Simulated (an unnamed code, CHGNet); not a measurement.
# fcc Sr, surface energy (computed: mean of the (100), (110) and (111) faces)

Reference value: 0.41 J/m² (measured, temperature not stated, estimated from liquid surface tension; average face, our sources range from 0.38 to 0.42; as tabulated in Galanakis et al. (2002), arXiv:cond-mat/0110236).

```csv
level (code),value (J/m²),difference (%)
CHGNet 0.3.0,0.22,-46
LDA (unnamed code),0.45,+9.8
PBE (unnamed code),0.37,-9.8
PBEsol (unnamed code),0.41,0.0
r²SCAN (unnamed code),0.40,-2.4
```

Once the reference is moved by up to 10.0 % (a margin picked here for doubts on the reference and the settings, and for temperature and zero-point motion) and values within 1.7 % count as equal, the nearest can be PBEsol (0.0 %), r²SCAN (-2.4 %), PBE (-9.8 %) or LDA (+9.8 %). Among them CHGNet 0.3.0 (-46 %) misses by most. Within 30 %: LDA, PBE, PBEsol, r²SCAN.

Computed faces are unreconstructed. Each level is taken at its own relaxed cell. The unnamed code's density-functional and Hartree–Fock values are scalar-relativistic unless marked +SOC, with PAW data made under PBE.

Machine-learned potentials (CHGNet 0.3.0) are trained on DFT data: a solid inside that data is no test of them.

Differences are worked out from the printed values.

The unnamed code is a quantum-chemistry and plane-wave program.
